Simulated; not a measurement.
**Data sheet: ScIr2 (DFT)**

ScIr2:
```
ScIr2
1.0
    0.00000     3.67932     3.67932
    3.67932     0.00000     3.67932
    3.67932     3.67932     0.00000
Ir Sc
4 2
Direct
  0.12500   0.12500   0.12500
  0.62500   0.12500   0.12500
  0.12500   0.12500   0.62500
  0.12500   0.62500   0.12500
  0.50000   0.50000   0.50000
  0.75000   0.75000   0.75000
```

Space group Fd-3m (No. 227), cubic Laves (MgCu2 type); conventional cell a = 7.3586 Å, b = 7.3586 Å, c = 7.3586 Å, α = 90.00°, β = 90.00°, γ = 90.00°.

Method: plane-wave PAW r²SCAN. The cell and atoms are relaxed at this level. Other levels are named where they apply.

**Cell and energy**

```
Property                                                       Value
-----------------------------------------------------  -------------
Volume per atom                                             16.60 Å³
Density                                                  14.32 g/cm³
Formation energy from the elements (no fitted shifts)  -0.82 eV/atom
```

**Electronic structure**

```
Quantity                                                                     Value
------------------------------------  --------------------------------------------
Electronic character                                             metallic (no gap)
Density of states at the Fermi level  0.54 states/eV per atom (mean over ±0.08 eV)
Gap with spin–orbit coupling                                       none (metallic)
```

**Mechanics**

```
Quantity                              Value
----------------------------------  -------
Bulk modulus (Birch–Murnaghan fit)  235 GPa
Pressure derivative B′                  4.6
```

**Charges**

```
Item                         Result
-------------  --------------------
Bader charges  Ir -0.84, Sc +1.68 e
```

Measured values beside these (the calculation is for a static lattice, so differences also hold thermal and zero-point effects unless the basis says static lattice):

| quantity | measured | r²SCAN | basis and source |
|---|---|---|---|
| ΔH_f (eV/atom) | -0.69 | -0.82 | room temperature; 298 K; as given in Amanda Wang, Ryan Kingsbury, Matthew McDermott et al., Scientific Reports (2021), doi:10.1038/s41598-021-94550-5 |

The workflow started from an entry of the Crystallography Open Database (COD). Its standing as an ambient phase is unchecked. Symmetry was held in the r²SCAN relaxation; its stability against distortions is not shown here. No spin polarisation was allowed. The references are the lowest solids computed at this level, not always the standard phases. Spin–orbit coupling is left out wherever it is not named.

Potentials: the later of the program's two PAW sets.
